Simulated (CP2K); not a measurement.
# PBE0/TZV2P-MOLOPT-PBE0-GTH (core potential) run of C4H6 (methylenecyclopropane), part 2 of 2

CP2K 2026.2. Earlier steps stand in the parts before.

## Step 3: The distorted shape

The input, molecule.xyz:

```xyz
10

C     -1.115291     1.009748    -0.971912
C     -0.135941     0.421338    -0.321942
C      0.690989    -0.764092    -0.130142
C      0.887309     0.494138     0.714108
H     -1.653261     0.497578    -1.762502
H     -1.415731     2.025438    -0.737672
H      0.122140    -1.892780     0.496620
H      1.447779    -0.997292    -0.872242
H      1.773849     1.092418     0.529908
H      0.579499     0.457438     1.754168
```

The input, molecule.inp:

```
&global
  project molecule
  run_type ENERGY
  print_level MEDIUM
&end global

&force_eval
  method QS
  &dft
    basis_set_file_name BASIS_MOLOPT_UZH
    basis_set_file_name BASIS_ADMM_UZH
    potential_file_name POTENTIAL_UZH
    &qs
      method GPW
      eps_default 1.0E-10
    &end qs
    &mgrid
      cutoff 400
      rel_cutoff 50
      ngrids 4
    &end mgrid
    &poisson
      periodic NONE
      poisson_solver MULTIPOLE
    &end poisson
    &scf
      scf_guess ATOMIC
      eps_scf 1.0E-06
      max_scf 30
      &ot
        minimizer CG
        preconditioner FULL_SINGLE_INVERSE
      &end ot
      &outer_scf
        eps_scf 1.0E-06
        max_scf 5
      &end outer_scf
    &end scf
    &xc
      &xc_functional
        &pbe
          scale_x 0.75
          scale_c 1.0
        &end pbe
      &end xc_functional
      &hf
        fraction 0.25
        &screening
          eps_schwarz 1.0E-09
        &end screening
        &memory
          max_memory 1050
        &end memory
      &end hf
    &end xc
    &auxiliary_density_matrix_method
      admm_type ADMMS
      exch_correction_func PBEX
    &end auxiliary_density_matrix_method
    &print
      &moments
        periodic F
        reference COM
        max_moment 1
      &end moments
      &mo_cubes
        nlumo 1
        nhomo -1
        write_cube F
      &end mo_cubes
      &hirshfeld OFF
      &end hirshfeld
    &end print
  &end dft
  &subsys
    &cell
      abc 10.4 10.9 10.5
      periodic NONE
    &end cell
    &topology
      coord_file_name molecule.xyz
      coord_file_format XYZ
      &center_coordinates
      &end center_coordinates
    &end topology
    &kind C
      basis_set ORB TZV2P-MOLOPT-PBE0-GTH-q4
      basis_set AUX_FIT admm-tzp-q4
      potential GTH-PBE0-q4
    &end kind
    &kind H
      basis_set ORB TZV2P-MOLOPT-PBE0-GTH-q1
      basis_set AUX_FIT admm-tzp-q1
      potential GTH-PBE0-q1
    &end kind
  &end subsys
&end force_eval
```

On the command line:

```console
OMP_NUM_THREADS=1 cp2k.psmp -i molecule.inp -o molecule.out
```

Log:

```text
CP2K| version string:                                       CP2K version 2026.2
 CP2K| Input file name                                              molecule.inp

 GLOBAL| Basis set file name                                    BASIS_MOLOPT_UZH
 GLOBAL| Potential file name                                       POTENTIAL_UZH
 GLOBAL| Coordinate file name                                       molecule.xyz
 GLOBAL| Method name                                                        CP2K
 GLOBAL| Project name                                                   molecule
 GLOBAL| Run type                                                         ENERGY
 GLOBAL| FFT library                                                       FFTW3
 GLOBAL| Diagonalization library                                       ScaLAPACK
 GLOBAL| Global print level                                               MEDIUM
 GLOBAL| Total number of message passing processes                             1
 GLOBAL| Number of threads for this process                                    1
 GLOBAL| CPU model name                                                  UNKNOWN

 CELL| Volume [angstrom^3]:                                          1190.280000
 CELL| Vector a [angstrom]:      10.400     0.000     0.000   |a| =    10.400000
 CELL| Vector b [angstrom]:       0.000    10.900     0.000   |b| =    10.900000
 CELL| Vector c [angstrom]:       0.000     0.000    10.500   |c| =    10.500000
 CELL| Angle (b,c), alpha [degree]:                                    90.000000
 CELL| Angle (a,c), beta  [degree]:                                    90.000000
 CELL| Angle (a,b), gamma [degree]:                                    90.000000
 CELL| Numerically orthorhombic:                                             YES
 CELL| Periodicity                                                          NONE

 GENERATE|  Preliminary Number of Bonds generated:                             0
 GENERATE|  Achieved consistency in connectivity generation.

 PW_GRID| Information for grid number                                          1
 PW_GRID| Cutoff [a.u.]                                                     26.8
 PW_GRID| spherical cutoff:                                                   NO
 PW_GRID|   Bounds   1              0      49                Points:          50
 PW_GRID|   Bounds   2              0      49                Points:          50
 PW_GRID|   Bounds   3              0      49                Points:          50
 PW_GRID| Volume element (a.u.^3)  0.6426E-01     Volume (a.u.^3)      8032.4077
 PW_GRID| Grid span                                                    HALFSPACE

 DFT| Spin restricted Kohn-Sham (RKS) calculation                            RKS
 DFT| Multiplicity                                                             1
 DFT| Number of spin states                                                    1
 DFT| Charge                                                                   0
 DFT| Self-interaction correction (SIC)                                       NO
 DFT| Cutoffs: density                                              1.000000E-10
 DFT|          gradient                                             1.000000E-10
 DFT|          tau                                                  1.000000E-10
 DFT|          cutoff_smoothing_range                               0.000000E+00
 DFT| XC density smoothing                                                  NONE
 DFT| XC derivatives                                                          PW

 FUNCTIONAL| PBE:

 QS| Method:                                                                 GPW
 QS| Density plane wave grid type                        NON-SPHERICAL FULLSPACE
 QS| Number of grid levels:                                                    4
 QS| Density cutoff [a.u.]:                                                200.0
 QS| Multi grid cutoff [a.u.]: 1) grid level                               200.0
 QS|                           2) grid level                                66.7
 QS|                           3) grid level                                22.2
 QS|                           4) grid level                                 7.4
 QS| Grid level progression factor:                                          3.0
 QS| Relative density cutoff [a.u.]:                                        25.0
 QS| Interaction thresholds: eps_pgf_orb:                                1.0E-05
 QS|                         eps_filter_matrix:                          0.0E+00
 QS|                         eps_core_charge:                            1.0E-12
 QS|                         eps_rho_gspace:                             1.0E-10
 QS|                         eps_rho_rspace:                             1.0E-10
 QS|                         eps_gvg_rspace:                             1.0E-05
 QS|                         eps_ppl:                                    1.0E-02
 QS|                         eps_ppnl:                                   1.0E-07

 ADMM| Specific ADMM type specified                                        ADMMS
 ADMM| Density matrix purification method                                   NONE
 ADMM| Orbital projection with charge constrain
 ADMM| Use Merlot (2014) scaling model
 ADMM| eps_filter                                                0.000000000
 ADMM| Exchange functional in correction term                               PBEX

 ATOMIC KIND INFORMATION

  1. Atomic kind: C                                     Number of atoms:       4

     Orbital Basis Set                                  TZV2P-MOLOPT-PBE0-GTH-q4

[... 163 lines left out ...]
  Decoupling Energy:                                               0.0027651328
[... 4 lines left out ...]
  Decoupling Energy:                                               0.0030311097
[... 3 lines left out ...]
  Decoupling Energy:                                               0.0008638629
[... 3 lines left out ...]
  Decoupling Energy:                                               0.0004778412
[... 3 lines left out ...]
  Decoupling Energy:                                               0.0002611984
[... 3 lines left out ...]
  Decoupling Energy:                                               0.0000882844
[... 3 lines left out ...]
  Decoupling Energy:                                               0.0000598155
[... 3 lines left out ...]
  Decoupling Energy:                                               0.0000608690
[... 3 lines left out ...]
  Decoupling Energy:                                               0.0000499301
[... 3 lines left out ...]
  Decoupling Energy:                                               0.0000170236
[... 3 lines left out ...]
  Decoupling Energy:                                               0.0000090300
[... 3 lines left out ...]
  Decoupling Energy:                                               0.0000087882
[... 3 lines left out ...]
  Decoupling Energy:                                               0.0000091469
[... 3 lines left out ...]
  Decoupling Energy:                                               0.0000087995
[... 3 lines left out ...]
  Decoupling Energy:                                               0.0000088324
[... 3 lines left out ...]
  Decoupling Energy:                                               0.0000093829
[... 3 lines left out ...]
  Decoupling Energy:                                               0.0000093269
[... 3 lines left out ...]
  Decoupling Energy:                                               0.0000092837
[... 3 lines left out ...]
  Decoupling Energy:                                               0.0000093059
[... 3 lines left out ...]
  Decoupling Energy:                                               0.0000092816
[... 3 lines left out ...]
  Decoupling Energy:                                               0.0000094707
[... 3 lines left out ...]
  Decoupling Energy:                                               0.0000095887
[... 3 lines left out ...]
  Decoupling Energy:                                               0.0000095089
[... 3 lines left out ...]
  Decoupling Energy:                                               0.0000095332
[... 3 lines left out ...]
  Decoupling Energy:                                               0.0000095999
[... 3 lines left out ...]
  Decoupling Energy:                                               0.0000095800
[... 3 lines left out ...]
  Decoupling Energy:                                               0.0000095711
[... 3 lines left out ...]
  Decoupling Energy:                                               0.0000096060
[... 3 lines left out ...]
  Decoupling Energy:                                               0.0000096344
[... 3 lines left out ...]
  Decoupling Energy:                                               0.0000096337
[... 12 lines left out ...]
  Hartree energy:                                              24.90805085931360
[... 1 line left out ...]
  Hartree-Fock Exchange energy:                                -2.06193824190979
[... 1 line left out ...]
  Total energy:                                               -26.22437176502703

  outer SCF iter =    1 RMS gradient =   0.25E-04 energy =        -26.2243717650

  ----------------------------------- OT ---------------------------------------
  Minimizer      : CG                  : conjugate gradient
  Preconditioner : FULL_SINGLE_INVERSE : inversion of
                                         H + eS - 2*(Sc)(c^T*H*c+const)(Sc)^T
  Precond_solver : DEFAULT
  Line search    : 2PNT                : 2 energies, one gradient
  stepsize       :    0.08000000                  energy_gap     :    0.08000000
  eps_taylor     :   0.10000E-15                  max_taylor     :             4
  ----------------------------------- OT ---------------------------------------

  Step     Update method      Time    Convergence         Total energy    Change
  ------------------------------------------------------------------------------
  Decoupling Energy:                                               0.0000096283
     1 OT CG       0.80E-01    6.2     0.00001404       -26.2243718315 -6.64E-08
  Decoupling Energy:                                               0.0000096331
     - OT LS       0.22E+00    1.8                      -26.2243718597
  Decoupling Energy:                                               0.0000096414
     2 OT CG       0.22E+00    3.1     0.00000608       -26.2243718782 -4.68E-08
  Decoupling Energy:                                               0.0000096357
     - OT LS       0.16E+00    2.0                      -26.2243718836
  Decoupling Energy:                                               0.0000096372
     3 OT CG       0.16E+00    3.3     0.00000230       -26.2243718846 -6.33E-09
  Decoupling Energy:                                               0.0000096413
     - OT LS       0.16E+00    1.8                      -26.2243718855
  Decoupling Energy:                                               0.0000096415
     4 OT CG       0.16E+00    3.0     0.00000079       -26.2243718855 -9.38E-10

  *** SCF run converged in     4 steps ***

  Electronic density on regular grids:        -22.0000000000        0.0000000000
  Core density on regular grids:               21.9999999982       -0.0000000018
  Total charge density on r-space grids:       -0.0000000018
  Total charge density g-space grids:          -0.0000000018

  Overlap energy of the core charge distribution:               0.00000370517032
  Self energy of the core charge distribution:                -61.51835316534802
  Core Hamiltonian energy:                                     19.40984687424084
  Hartree energy:                                              24.90815478475563
  Exchange-correlation energy:                                 -6.96208881143007
  Hartree-Fock Exchange energy:                                -2.06193527290216

  Total energy:                                               -26.22437188551345

  outer SCF iter =    2 RMS gradient =   0.79E-06 energy =        -26.2243718855
  outer SCF loop converged in   2 iterations or   66 steps

 !-----------------------------------------------------------------------------!
                     Mulliken Population Analysis

 #  Atom  Element  Kind  Atomic population                           Net charge
       1     C        1          4.167090                             -0.167090
       2     C        1          3.980294                              0.019706
       3     C        1          4.159079                             -0.159079
[... 6 lines of this table left out ...]
      10     H        2          0.934224                              0.065776
 # Total charge                             22.000000                  0.000000

 !-----------------------------------------------------------------------------!

 ELECTRIC/MAGNETIC MOMENTS
  Reference Point [Bohr]              9.87995945     10.70253822      9.61022329
  Charges
    Electronic=    -22.00000000    Core=    22.00000000    Total=     0.00000000
  Dipoles are based on the traditional operator.
  Dipole moment [Debye]
    X=  0.3408698E+00 Y=  0.3376511E-01 Z=  0.1744424E+00  Total=      0.3843988

  Eigenvalues of the occupied subspace spin            1
 ---------------------------------------------
      -0.89716769     -0.74372879     -0.61872718     -0.54552429
      -0.48847239     -0.47394342     -0.44704316     -0.36260119
      -0.32467160     -0.30466712     -0.27246132
 Fermi Energy [eV] :   -7.414050

  Using OT eigensolver for additional unoccupied orbitals spin            1
  Lowest Eigenvalues of the unoccupied subspace spin            1
 -----------------------------------------------------
 OT| Eigensolver reached convergence in 53 iterations
      -0.00599486

 HOMO - LUMO gap [eV] :    7.250921

 ENERGY| Total FORCE_EVAL ( QS ) energy [hartree]            -26.224371885513445

 MEMORY| Estimated peak process memory [MiB]                                1053

 -------------------------------------------------------------------------------
 ----                             MULTIGRID INFO                            ----
 -------------------------------------------------------------------------------
 count for grid        1:          11642          cutoff [a.u.]          200.00
 count for grid        2:           8636          cutoff [a.u.]           66.67
 count for grid        3:           5572          cutoff [a.u.]           22.22
 count for grid        4:            975          cutoff [a.u.]            7.41
 total gridlevel count  :          26825

 -------------------------------------------------------------------------------
 -                                                                             -
 -                                T I M I N G                                  -
 -                                                                             -
 -------------------------------------------------------------------------------
 SUBROUTINE                       CALLS  ASD         SELF TIME        TOTAL TIME
                                MAXIMUM       AVERAGE  MAXIMUM  AVERAGE  MAXIMUM
 CP2K                                 1  1.0    0.117    0.117  170.883  170.883
 qs_energies                          1  2.0    0.000    0.000  170.191  170.191
 scf_env_do_scf                       1  3.0    0.000    0.000  169.440  169.440
 scf_env_do_scf_inner_loop           66  4.0    0.005    0.005  161.885  161.885
 qs_ks_update_qs_env                 68  5.0    0.001    0.001  153.367  153.367
 rebuild_ks_matrix                   66  6.0    0.000    0.000  153.360  153.360
 qs_ks_build_kohn_sham_matrix        66  7.0    0.009    0.009  153.360  153.360
 qs_vxc_create                      132  8.0    0.003    0.003  101.823  101.823
 xc_rho_set_and_dset_create         132 10.0    0.757    0.757   75.712   75.712
 fft_wrap_pw1pw2                   1640 10.7    0.028    0.028   75.148   75.148
 fft_wrap_pw1pw2_200               1037 12.1    6.144    6.144   72.209   72.209
 xc_vxc_pw_create                    68  9.0    0.693    0.693   65.230   65.230
 xc_functional_eval                 132 11.0    0.001    0.001   50.599   50.599
 pbe_lda_eval                       132 12.0   50.598   50.598   50.598   50.598
 xc_pw_derive                       600 11.0    0.006    0.006   44.249   44.249
 -------------------------------------------------------------------------------

 -------------------------------------------------------------------------------
```

Run time: 2.9 min. Hardware: 1 thread of Arm Neoverse V1, shared host; peak memory 1.1 GiB.

## Step 4: Outcome

This closing draws on all 2 parts.

Level: PBE0/TZV2P-MOLOPT-PBE0-GTH (core potential).

| quantity | value |
| --- | --- |
| first shape: total energy | -26.26287 Eh |
| first shape: dipole moment | 0.47 D |
| first shape: HOMO energy | -7.41 eV |
| first shape: LUMO energy | 0.24 eV |
| first shape: HOMO–LUMO gap | 7.65 eV |
| distorted shape: total energy | -26.22437 Eh |
| distorted shape: dipole moment | 0.38 D |
| distorted shape: HOMO energy | -7.41 eV |
| distorted shape: LUMO energy | -0.16 eV |
| distorted shape: HOMO–LUMO gap | 7.25 eV |
| energy change with the C3–H7 bond stretched from 1.085 to 1.411 Å | 1.048 eV |

In words: With the C3–H7 bond stretched from 1.085 to 1.411 Å the energy rises by 1.05 eV (101 kJ/mol). Experiment gives 0.40 D for the dipole moment (NIST CCCBDB), so the computed value is 0.07 D (18 %) too high.
